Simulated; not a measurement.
Q: CsPbCl₃ (cubic perovskite, space group No. 221) is relaxed with PBE (plane waves, PAW). What lattice parameters of the conventional cell result?

A: a = 5.733 Å.

Q: Is it a metal or does it have a gap at this level?

A: A gap of 2.21 eV, direct.

Measured, for comparison: a (Å) 5.605 [high temperature; as given in Roberto L. Moreira, Anderson Dias, Journal of Physics and Chemistry of Solids (2007), arXiv:cond-mat/0703451] against 5.733. The calculation is for a static lattice.

Space group Pm-3m (cubic perovskite). This is a known high-temperature phase of the composition, computed here at zero pressure and temperature. The PBE relaxation kept the symmetry of its start; its stability against distortions is not shown here. Spin–orbit coupling is left out wherever it is not named.

Potentials: the later of the program's two PAW sets.
